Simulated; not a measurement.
## Lattice parameter a of some phosphides, arsenides and antimonides

Method: r²SCAN-D4 (plane waves, PAW). References are measured values corrected to a static lattice or taken at low temperature (these still hold zero-point motion).

Values in Å.

| solid | reference | r²SCAN-D4 | error (%) |
|---|---|---|---|
| zinc-blende InP | 5.858 | 5.888 | +0.51 |
| zinc-blende BP | 4.525 | 4.521 | -0.09 |
| zinc-blende InAs | 6.047 | 6.088 | +0.68 |
| zinc-blende InSb | 6.468 | 6.532 | +0.99 |
| zinc-blende GaAs | 5.64 | 5.644 | +0.07 |
| zinc-blende GaP | 5.439 | 5.430 | -0.17 |

Over these 6 solids the mean error is +0.33 %, the mean absolute error 0.42 % (median 0.34 %), and the worst case zinc-blende InSb at +0.99 %; the value is above the reference in 4 of 6 cases.

All these references are brought to a static lattice.

Spin–orbit coupling is left out, also for the solids with elements from indium on (zinc-blende InP, zinc-blende InAs, zinc-blende InSb); its size isn't shown.

Differences are worked out from the printed values.

Caveats: the gap of zinc-blende InSb is very small in this run (0.09 eV on the k-mesh, without spin–orbit coupling). The program's density-functional and Hartree–Fock values are scalar-relativistic unless marked +SOC, with PAW data made under PBE.

Not in this set, of the phosphides, arsenides and antimonides with a reference value in our tables and a result at some level: 14 for a reference at room or unstated temperature (zinc-blende BAs, chalcopyrite CdGeAs2, zinc-blende GaSb, anti-La2O3-type Mg3Sb2, NiAs-type MnAs and 9 more); 2 for no value at r²SCAN-D4 (not run, a failed fit, an unstable or unbound cell, or a value held back for tests). These can be a level's worst cases. At least 3 more with a reference value are held back for tests. Layered and molecular crystals are counted apart.

References as tabulated in Mejia-Rodriguez and Trickey (2018), arXiv:1807.09216.
